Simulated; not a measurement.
Property card for Ge

Ge:
Space group Fd-3m, origin choice 1 (No. 227); a = 5.761 Å, b = 5.761 Å, c = 5.761 Å, α = 90.00°, β = 90.00°, γ = 90.00°

```tsv
atom	site	symmetry	x	y	z
Ge	8a	-43m	0.0000	0.0000	0.0000
```
(The calculation used a cell of 2 atoms; values per cell refer to that cell.)

Space group Fd-3m (No. 227), diamond; conventional cell a = 5.7610 Å, b = 5.7610 Å, c = 5.7610 Å, α = 90.00°, β = 90.00°, γ = 90.00°.

Method: the unnamed program at the PBE level (PAW). Structure relaxed to zero pressure with the same functional. Other levels are named where they apply.

**Cell and energy**

```
Quantity              Value
---------------  ----------
Volume per atom    23.90 Å³
Density          5.05 g/cm³
```

**Electronic structure**

```
Item                                                                                                        Value
------------------------------------  ---------------------------------------------------------------------------
Electronic character                  no gap, with almost no states at the Fermi level (zero-gap or semimetallic)
Density of states at the Fermi level                                 0.01 states/eV per atom (mean over ±0.08 eV)
```

**Mechanics**

```
Quantity                                                                       Value
--------------------------------------------  --------------------------------------
Bulk modulus (Birch–Murnaghan fit)                                          586 kbar
Pressure derivative B′                                                           4.9
Elastic constants (relaxed ions, GPa)              C11 = 103, C12 = 36.7, C44 = 53.6
Mechanical stability                          stable (all eigenvalues of C positive)
Hill bulk and shear moduli                                         58.9 and 44.3 GPa
Young's modulus                                                              106 GPa
Poisson's ratio                                                                 0.20
Debye temperature from the elastic constants                                   338 K
```

Measured values beside these (the calculation is for a static lattice, so differences also hold thermal and zero-point effects unless the basis says static lattice):

| quantity | measured | PBE | basis and source |
|---|---|---|---|
| gap (eV) | 0.79 | 0.00 (no spin–orbit coupling) | static lattice; measured zero-point renormalisation of 52 meV added back; as given in Anna Miglio, Véronique Brousseau-Couture, Emile Godbout et al., npj Computational Materials (2020), arXiv:2011.12765 |
| a (Å) | 5.644 | 5.761 | static lattice; 0 K; static lattice: zero-point anharmonic expansion removed; as given in Daniel Mejia-Rodriguez, S. B. Trickey, Physical review. B. (2018), arXiv:1807.09216 |
| B₀ (GPa) | 77.3 | 58.6 | static lattice; 0 K; low-temperature value with the zero-point effect removed; as given in arXiv:2110.11888 |
| K_Hill (GPa) | 75.8 | 58.9 | temperature not stated; as given in Cormac Toher, Corey Oses, Jose J. Plata et al., Physical Review Materials (2017), arXiv:1611.05714 |
| G_Hill (GPa) | 55.3 | 44.3 | temperature not stated; as given in Cormac Toher, Corey Oses, Jose J. Plata et al., Physical Review Materials (2017), arXiv:1611.05714 |
| C11 (GPa) | 131 | 103 | 0 K or low temperature; as given in arXiv:2110.11888 |
| C12 (GPa) | 49.0 | 36.7 | 0 K or low temperature; as given in arXiv:2110.11888 |
| C44 (GPa) | 68.0 | 53.6 | 0 K or low temperature; as given in arXiv:2110.11888 |

The PBE relaxation kept the symmetry of its start. As this level gives no gap, shear constants depend on the k-mesh and smearing (Fermi–Dirac, 0.1 eV here). Spin–orbit coupling is left out wherever it is not named.

Potentials: the later of the program's two PAW sets.
